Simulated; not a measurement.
With plane-wave PAW PBE, LiTaO$_{3}$ in the trigonal phase (R3c; Li on 6a, Ta on 6a, O on 18b) relaxes to a = 5.191 Å, c = 13.914 Å. Ta has 6 nearest neighbours from 1.92 Å (octahedral). Its formation energy from the elements is -2.70 eV/atom, with no fitted shifts.

It is gapped at this level: 3.79 eV (smallest direct gap 3.82 eV). Gap from PBE with spin–orbit coupling: 3.67 eV. The hole mass is 1.5, 2.7, 10.0 mₑ (principal values).

An equation-of-state fit gives a bulk modulus of 113 GPa.

Measured, for comparison: gap (eV) 3.93 [experimental column, as cited; temperature not stated; as given in arXiv:1204.4024] against 3.79 (3.67 with spin–orbit coupling); ΔH_f (eV/atom) -2.94 [room temperature; 298 K; as given in Amanda Wang, Ryan Kingsbury, Matthew McDermott et al., Scientific Reports (2021), doi:10.1038/s41598-021-94550-5] against -2.70. The calculation is for a static lattice.

Symmetry was held in the PBE relaxation. No spin polarisation was allowed. The references are the lowest solids computed at this level, not always the standard phases (solids in place of the gases). Scalar-relativistic: spin–orbit coupling is off unless named, which matters more the heavier the elements.

Potentials: the earlier of the program's two PAW sets.
